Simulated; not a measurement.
# AlO+ (triplet): correlated methods under varied settings at distance Al1–O2 = 2.745 Å

Aim: run AlO+ (triplet) at one geometry under a spread of methods and options, and see what each costs and gives.

The runs use an electronic-structure code, Gaussian basis; the settings change from run to run.

38 further runs of the same task are left out: 18 for a known fault of the program, 17 that didn't finish, 3 set aside as unsound or not needed.

**1. The system**

The geometry derives from a PBE0/def2-TZVP stationary point (not a proven minimum). One bond is set to the value named and the two fragments are kept rigid.

2 atoms, charge 1, spin multiplicity 3.

Atoms are counted from 1 here; the program's logs count them from 0.

No contacts short enough for the rule that draws bonds.

Coordinates:

```xyz
2

Al    0.0000    0.0000    0.0000
O     0.0000    0.0000    2.7450
```

**2. HF/6-31G**

Contents of in.yaml:

```yaml
crystal:
  periodic: [false, false, false]
  atoms:
    - {symbol: Al, position_ang: [0.000000, 0.000000, 0.000000]}
    - {symbol: O, position_ang: [0.000000, 0.000000, 2.745000]}
basis:
  gaussian: {orbitals: 6-31G}
total_charge: 1
magnetization: {spin_polarized: false, initial_magnetization: 2}
hamiltonian: {xc: hf}
accuracy: high
output: {forces: true, orbitals: {seedname: orbitals}}
```

Run with:

```console
dft run in.yaml --threads 1 --pin off --events-out ev --progress --plain --max-ram 2393MiB
```

What it wrote:

```text
Functional definition: HF
  name "HF"
  cite "Fock, Z. Phys. 61, 126 (1930) doi:10.1007/BF01340294"
  parent pbe
  exchange = exact_x
  correlation = 0
392 factors; integrals over basis functions are off by at most 3.9e-9 eV
mean field evaluation 1: about -8596.4690 eV, gradient 5.4e1 eV
mean field evaluation 2: about -8596.5587 eV, gradient 5.3e1 eV
mean field evaluation 4: about -8604.4292 eV, gradient 1.5e1 eV
mean field evaluation 8: about -8610.3132 eV, gradient 3.0e0 eV
mean field evaluation 16: about -8610.3731 eV, gradient 1.3e-3 eV
mean field evaluation 32: about -8610.5835 eV, gradient 1.8e-2 eV
mean field evaluation 64: about -8610.5835 eV, gradient 1.6e-3 eV
mean field evaluation 96: about -8603.3079 eV, gradient 7.5e-1 eV
mean field evaluation 128: about -8608.9115 eV, gradient 1.1e1 eV
mean field evaluation 160: about -8608.7830 eV, gradient 2.0e1 eV
mean field evaluation 192: about -8610.3731 eV, gradient 3.3e-2 eV
mean field evaluation 224: about -8610.3120 eV, gradient 2.1e0 eV
mean field -8610.58349359 eV, -316.4331069265 hartree, gradient 9.0e-9 eV, S^2 2.000000; 7 other end points of the search recorded, 0 dependent functions left out
the calculation of the forces begins
reference -8610.58349359 eV, -316.4331069265 hartree; 11, 9 occupied and 11, 13 virtual orbitals, 392 factors
Total energy: -8610.58349359 eV, -316.4331069265 hartree
Atom 0 at     0.000000     0.000000     0.000000 Å, force     0.000000    -0.000000    -0.270985 eV/Å
Atom 1 at     0.000000     0.000000     2.745000 Å, force    -0.000000     0.000000     0.270985 eV/Å
Dipole moment:    -0.000000    -0.000000    -0.822604 e Å
```

It took 0.54 s on 1 thread of Arm Neoverse V1, shared host.

**3. MRCISD+Q(relaxed)(4,7)/6-31G**

Changes to in.yaml since step 2:

```diff
@@ -9,4 +9,2 @@
 magnetization: {spin_polarized: false, initial_magnetization: 2}
-hamiltonian: {xc: hf}
-accuracy: high
-output: {forces: true, orbitals: {seedname: orbitals}}
+correlation: {method: fic_mrcisd_q_relaxed, electrons: outside_noble_gas, active_space: {window: {electrons: 4, orbitals: 7}}}
```

Launched as before.

What it wrote (excerpt; [...] marks lines left out):

```text
Functional definition: HF
  name "HF"
  cite "Fock, Z. Phys. 61, 126 (1930) doi:10.1007/BF01340294"
  parent pbe
[...]
213 factors; integrals over basis functions are off by at most 2.4e-4 eV
[...]
mean field -8610.58344592 eV, -316.4331051745 hartree, gradient 1.8e-6 eV, S^2 2.000000; 8 other end points of the search recorded, 0 dependent functions left out
reference -8610.58344592 eV, -316.4331051745 hartree; 11, 9 occupied and 11, 13 virtual orbitals, 213 factors
state -8611.59891994 eV, -316.4704231563 hartree
contracted CI cycle   1: correlation 0.00000000 eV, 0.0000000000 hartree, residual 1.20e1 eV
contracted CI cycle   2: correlation -1.63616022 eV, -0.0601277791 hartree, residual 1.48e0 eV
contracted CI cycle   3: correlation -1.67935893 eV, -0.0617153023 hartree, residual 4.32e-1 eV
contracted CI cycle   4: correlation -1.68378071 eV, -0.0618777999 hartree, residual 1.59e-1 eV
contracted CI cycle   5: correlation -1.68441552 eV, -0.0619011285 hartree, residual 6.07e-2 eV
contracted CI cycle   6: correlation -1.68450085 eV, -0.0619042643 hartree, residual 1.97e-2 eV
contracted CI cycle   7: correlation -1.68450785 eV, -0.0619045217 hartree, residual 6.40e-3 eV
contracted CI cycle   8: correlation -1.68450878 eV, -0.0619045557 hartree, residual 2.34e-3 eV
contracted CI cycle   9: correlation -1.68450891 eV, -0.0619045605 hartree, residual 1.07e-3 eV
state -8611.59891994 eV, -316.4704231563 hartree; corrected -8613.32444975 eV, -316.5338352075 hartree
Total energy: -8613.32444975 eV, -316.5338352075 hartree
```

It took 1.4 s on 1 thread of Arm Neoverse V1, shared host.

From the report: 112 determinants; active occupations 1.88, 1.00, 1.00, 0.04, 0.04, 0.03, 0.00.

**4. NEVPT2(4,5)/cc-pVDZ**

Contents of in.yaml:

```yaml
crystal:
  periodic: [false, false, false]
  atoms:
    - {symbol: Al, position_ang: [0.000000, 0.000000, 0.000000]}
    - {symbol: O, position_ang: [0.000000, 0.000000, 2.745000]}
basis:
  gaussian: {orbitals: cc-pVDZ}
total_charge: 1
magnetization: {spin_polarized: false, initial_magnetization: 2}
correlation: {method: sc_nevpt2, electrons: outside_noble_gas, active_space: {window: {electrons: 4, orbitals: 5}, states: [{multiplicity: 3, weights: [1, 0.5, 1]}, {multiplicity: 5, weights: [1]}]}}
accuracy: high
```

The command is unchanged.

What it wrote (excerpt; [...] marks lines left out):

```text
Functional definition: HF
  name "HF"
  cite "Fock, Z. Phys. 61, 126 (1930) doi:10.1007/BF01340294"
  parent pbe
[...]
567 factors; integrals over basis functions are off by at most 3.2e-9 eV
[...]
mean field -8611.34970644 eV, -316.4612647294 hartree, gradient 1.0e-8 eV, S^2 2.000000; 8 other end points of the search recorded, 0 dependent functions left out
reference -8611.34970644 eV, -316.4612647294 hartree; 11, 9 occupied and 21, 23 virtual orbitals, 567 factors
state -8612.01818522 eV, -316.4858308714 hartree
state -8608.05394698 eV, -316.3401478031 hartree
state -8608.03374351 eV, -316.3394053391 hartree
state -8612.01818522 eV, -316.4858308714 hartree; corrected -8615.24916759 eV, -316.6045672834 hartree
state -8608.05394698 eV, -316.3401478031 hartree; corrected -8611.20604582 eV, -316.4559852990 hartree
state -8608.03374351 eV, -316.3394053391 hartree; corrected -8611.20126420 eV, -316.4558095776 hartree
state -8608.05448011 eV, -316.3401673951 hartree
state -8608.05448011 eV, -316.3401673951 hartree; corrected -8611.18499803 eV, -316.4552118067 hartree
Total energy: -8612.35384364 eV, -316.4981660906 hartree
```

Wall time 1.7 s (1 thread of Arm Neoverse V1, shared host).

From the report: 52 determinants; active occupations (of the averaged states) 1.26, 1.01, 1.00, 0.44, 0.29.

**5. CASSCF(6,7)/6-31G**

Contents of in.yaml:

```yaml
crystal:
  periodic: [false, false, false]
  atoms:
    - {symbol: Al, position_ang: [0.000000, 0.000000, 0.000000]}
    - {symbol: O, position_ang: [0.000000, 0.000000, 2.745000]}
basis:
  gaussian: {orbitals: 6-31G}
total_charge: 1
magnetization: {spin_polarized: false, initial_magnetization: 2}
hamiltonian: {pseudopotentials: {relativity: scalar}}
correlation: {active_space: {window: {electrons: 6, orbitals: 7}}}
accuracy: high
```

The command is unchanged.

What it wrote (excerpt; [...] marks lines left out):

```text
Functional definition: HF
  name "HF"
  cite "Fock, Z. Phys. 61, 126 (1930) doi:10.1007/BF01340294"
  parent pbe
[...]
392 factors; integrals over basis functions are off by at most 3.7e-9 eV
[...]
mean field -8622.71815210 eV, -316.8790474015 hartree, gradient 1.4e-8 eV, S^2 2.000000; 8 other end points of the search recorded, 0 dependent functions left out
reference -8622.71815210 eV, -316.8790474015 hartree; 11, 9 occupied and 11, 13 virtual orbitals, 392 factors
state -8623.83276789 eV, -316.9200087761 hartree
[...]
Total energy: -8623.83276789 eV, -316.9200087761 hartree
Relativity: scalar
```

Wall time 2.7 s (1 thread of Arm Neoverse V1, shared host).

From the report: 1,225 determinants; active occupations 1.99, 1.90, 1.00, 1.00, 0.05, 0.05, 0.01.

**6. MP2 on UHF/aug-cc-pVDZ**

Contents of in.yaml:

```yaml
crystal:
  periodic: [false, false, false]
  atoms:
    - {symbol: Al, position_ang: [0.000000, 0.000000, 0.000000]}
    - {symbol: O, position_ang: [0.000000, 0.000000, 2.745000]}
basis:
  gaussian: {orbitals: aug-cc-pVDZ}
total_charge: 1
magnetization: {spin_polarized: true, initial_magnetization: 2}
correlation: {method: mp2, electrons: outside_noble_gas}
```

Launched as before.

What it wrote (excerpt; [...] marks lines left out):

```text
Functional definition: HF
  name "HF"
  cite "Fock, Z. Phys. 61, 126 (1930) doi:10.1007/BF01340294"
  parent pbe
[...]
492 factors; integrals over basis functions are off by at most 6.8e-4 eV
[...]
mean field -8611.58013319 eV, -316.4697327559 hartree, gradient 1.2e-6 eV, S^2 2.012412; 10 other end points of the search recorded, 0 dependent functions left out
6 core orbitals not correlated: weight in the atoms' cores, before any rotation towards them, 1.000 or more for the frozen orbitals, at most 0.000 for the correlated occupied ones
reference -8611.58013319 eV, -316.4697327559 hartree; 5, 3 occupied and 39, 41 virtual orbitals, 492 factors
second order -3.76678559 eV of doubles, -0.00000000 eV of singles
Total energy: -8615.34691877 eV, -316.6081595731 hartree
```

Run time: 1.3 s. Hardware: 1 thread of Arm Neoverse V1, shared host.

From the report: ⟨S²⟩ of the determinant 2.012 (pure triplet: 2.00).

**7. CASSCF(4,5)/6-31++G****

Contents of in.yaml:

```yaml
crystal:
  periodic: [false, false, false]
  atoms:
    - {symbol: Al, position_ang: [0.000000, 0.000000, 0.000000]}
    - {symbol: O, position_ang: [0.000000, 0.000000, 2.745000]}
basis:
  gaussian: {orbitals: "6-31++G**"}
total_charge: 1
magnetization: {spin_polarized: false, initial_magnetization: 2}
correlation: {active_space: {window: {electrons: 4, orbitals: 5}}}
```

Same command.

What it wrote (excerpt; [...] marks lines left out):

```text
Functional definition: HF
  name "HF"
  cite "Fock, Z. Phys. 61, 126 (1930) doi:10.1007/BF01340294"
  parent pbe
[...]
346 factors; integrals over basis functions are off by at most 4.2e-4 eV
[...]
mean field -8610.71344437 eV, -316.4378825295 hartree, gradient 2.1e-6 eV, S^2 2.000000; 11 other end points of the search recorded, 0 dependent functions left out
reference -8610.71344437 eV, -316.4378825295 hartree; 11, 9 occupied and 31, 33 virtual orbitals, 346 factors
state -8611.48038034 eV, -316.4660669064 hartree
Total energy: -8611.48038034 eV, -316.4660669064 hartree
```

Wall time 1.3 s (1 thread of Arm Neoverse V1, shared host).

From the report: 100 determinants; active occupations 1.90, 1.00, 1.00, 0.05, 0.05.

**8. NEVPT2(2,3)/6-31G**

Contents of in.yaml:

```yaml
crystal:
  periodic: [false, false, false]
  atoms:
    - {symbol: Al, position_ang: [0.000000, 0.000000, 0.000000]}
    - {symbol: O, position_ang: [0.000000, 0.000000, 2.745000]}
basis:
  gaussian: {orbitals: 6-31G}
total_charge: 1
magnetization: {spin_polarized: false, initial_magnetization: 2}
correlation: {method: sc_nevpt2, electrons: outside_noble_gas, active_space: {window: {electrons: 2, orbitals: 3}, states: [{multiplicity: 3, weights: [1, 0.5]}]}}
```

Launched as before.

What it wrote (excerpt; [...] marks lines left out):

```text
Functional definition: HF
  name "HF"
  cite "Fock, Z. Phys. 61, 126 (1930) doi:10.1007/BF01340294"
  parent pbe
[...]
378 factors; integrals over basis functions are off by at most 3.5e-8 eV
[...]
mean field -8610.58349356 eV, -316.4331069251 hartree, gradient 1.1e-6 eV, S^2 2.000000; 8 other end points of the search recorded, 0 dependent functions left out
reference -8610.58349356 eV, -316.4331069251 hartree; 11, 9 occupied and 11, 13 virtual orbitals, 378 factors
state -8609.50133759 eV, -316.3933384270 hartree
state -8599.85638158 eV, -316.0388928312 hartree
state -8609.50133759 eV, -316.3933384270 hartree; corrected -8612.42913092 eV, -316.5009328472 hartree
state -8599.85638158 eV, -316.0388928312 hartree; corrected -8608.35030255 eV, -316.3510386691 hartree
WARN: the results are in doubt because second-order terms overshoot by 6.3e-1 eV; their orbitals belong in the active space
Total energy: -8611.06952146 eV, -316.4509681212 hartree
In doubt: second-order terms overshoot by 6.3e-1 eV; their orbitals belong in the active space
```

It took 1 s on 1 thread of Arm Neoverse V1, shared host.

From the report: 4 determinants; active occupations (of the averaged states) 1.00, 0.67, 0.33. Mind the lines of doubt at the end of the log.

**9. NEVPT2(8,6)/6-31G**

Contents of in.yaml:

```yaml
crystal:
  periodic: [false, false, false]
  atoms:
    - {symbol: Al, position_ang: [0.000000, 0.000000, 0.000000]}
    - {symbol: O, position_ang: [0.000000, 0.000000, 2.745000]}
basis:
  gaussian: {orbitals: 6-31G}
total_charge: 1
magnetization: {spin_polarized: false, initial_magnetization: 2}
correlation: {method: sc_nevpt2, electrons: outside_noble_gas, active_space: {window: {electrons: 8, orbitals: 6}, states: [{multiplicity: 3, weights: [0.5, 1, 1, 1]}, {multiplicity: 5, weights: [1]}]}}
scf: {lower_state_search: light}
```

The command is unchanged.

What it wrote (excerpt; [...] marks lines left out):

```text
Functional definition: HF
  name "HF"
  cite "Fock, Z. Phys. 61, 126 (1930) doi:10.1007/BF01340294"
  parent pbe
[...]
378 factors; integrals over basis functions are off by at most 3.5e-8 eV
[...]
mean field -8610.58349356 eV, -316.4331069251 hartree, gradient 1.1e-6 eV, S^2 2.000000; 8 other end points of the search recorded, 0 dependent functions left out
reference -8610.58349356 eV, -316.4331069251 hartree; 11, 9 occupied and 11, 13 virtual orbitals, 378 factors
state -8610.92876634 eV, -316.4457954659 hartree
state -8610.66390328 eV, -316.4360619279 hartree
state -8610.66263257 eV, -316.4360152302 hartree
state -8607.24504134 eV, -316.3104210692 hartree
state -8610.92876634 eV, -316.4457954659 hartree; corrected -8612.42033761 eV, -316.5006096989 hartree
state -8610.66390328 eV, -316.4360619279 hartree; corrected -8612.18445429 eV, -316.4919411468 hartree
state -8610.66263257 eV, -316.4360152302 hartree; corrected -8612.18795772 eV, -316.4920698956 hartree
state -8607.24504134 eV, -316.3104210692 hartree; corrected -8608.51231313 eV, -316.3569924483 hartree
state -8607.25539607 eV, -316.3108015984 hartree
state -8607.25539607 eV, -316.3108015984 hartree; corrected -8608.52406915 eV, -316.3574244739 hartree
Total energy: -8610.58199180 eV, -316.4330517365 hartree
```

Wall time 0.69 s (1 thread of Arm Neoverse V1, shared host).

From the report: 52 determinants; active occupations (of the averaged states) 2.00, 1.64, 1.44, 1.23, 1.22, 0.47.

**10. CCSD on UHF/6-31G**

Contents of in.yaml:

```yaml
crystal:
  periodic: [false, false, false]
  atoms:
    - {symbol: Al, position_ang: [0.000000, 0.000000, 0.000000]}
    - {symbol: O, position_ang: [0.000000, 0.000000, 2.745000]}
basis:
  gaussian: {orbitals: 6-31G}
total_charge: 1
magnetization: {spin_polarized: true, initial_magnetization: 2}
correlation: {method: ccsd, electrons: all}
output: {forces: true}
```

The command is unchanged.

What it wrote (excerpt; [...] marks lines left out):

```text
Functional definition: HF
  name "HF"
  cite "Fock, Z. Phys. 61, 126 (1930) doi:10.1007/BF01340294"
  parent pbe
[...]
213 factors; integrals over basis functions are off by at most 2.4e-4 eV
[...]
mean field -8610.65549123 eV, -316.4357527909 hartree, gradient 2.4e-6 eV, S^2 2.009502; 10 other end points of the search recorded, 0 dependent functions left out
determinant -8610.65549123 eV, -316.4357527909 hartree, with singles and doubles -8613.41125221 eV, -316.5370251388 hartree
determinant -8610.44608405 eV, -316.4280572190 hartree, with singles and doubles -8613.19941964 eV, -316.5292404356 hartree
determinant -8610.65549123 eV, -316.4357527909 hartree, with singles and doubles -8613.41205215 eV, -316.5370545360 hartree
determinant -8610.44608405 eV, -316.4280572190 hartree, with singles and doubles -8613.20057390 eV, -316.5292828539 hartree
reference -8610.65549123 eV, -316.4357527909 hartree; 11, 9 occupied and 11, 13 virtual orbitals, 213 factors
second order -2.10321666 eV of doubles, -0.00000000 eV of singles
cycle   1  -2.75656120 eV  change   -2.9e-7 eV  update   2.1e-6
[...]
cycle   5  -2.75655974 eV  change    7.4e-8 eV  update   1.1e-7
[...]
Total energy: -8613.41205097 eV, -316.5370544929 hartree
Atom 0 at     0.000000     0.000000     0.000000 Å, force     0.000000    -0.000000    -0.204509 eV/Å
Atom 1 at     0.000000     0.000000     2.745000 Å, force    -0.000000    -0.000000     0.204509 eV/Å
Dipole moment:    -0.000000    -0.000000    -0.811765 e Å
```

Run time: 1.9 s. Hardware: 1 thread of Arm Neoverse V1, shared host.

From the report: ⟨S²⟩ of the determinant 2.010 (pure triplet: 2.00); correlation -2.7566 eV; T1 0.006; largest double amplitude 0.11.

**11. The runs in one table**

Where basis and cores are those of an earlier FCI/6-31G run (-8613.3265 eV), and the state is the same kind, the miss against it is given. † marks a result that the program doubts.

```tsv
level	correlated	functions	energy (eV)	from FCI (meV)	time
HF/6-31G		22	-8610.5835	2743.0	0.54 s
MRCISD+Q(relaxed)(4,7)/6-31G	outside noble gas	22	-8613.3244	2.0	1.4 s
NEVPT2(4,5)/cc-pVDZ (mean of several states)	outside noble gas	32	-8612.3538		1.7 s
CASSCF(6,7)/6-31G (relativity set)		22	-8623.8328		2.7 s
MP2 on UHF/aug-cc-pVDZ	outside noble gas	50	-8615.3469		1.3 s
CASSCF(4,5)/6-31++G**		42	-8611.4804		1.3 s
NEVPT2(2,3)/6-31G (mean of several states) †	outside noble gas	22	-8611.0695		1 s
NEVPT2(8,6)/6-31G (mean of several states)	outside noble gas	22	-8610.5820		0.69 s
CCSD on UHF/6-31G	all	22	-8613.4121		1.9 s
```

**12. What came out**

```
quantity                                      value
    runs                                          9
quickest                           HF/6-31G, 0.54 s
 slowest  CASSCF(6,7)/6-31G (relativity set), 2.7 s
```

What this shows: Total energies in different bases, with other cores or another treatment of relativity can't be set against each other. CASSCF(6,7)/6-31G (relativity set) took 5 times as long as HF/6-31G; the jobs differ in more than the method. Hartree-Fock, CASSCF and CASCI lack dynamic correlation by design.
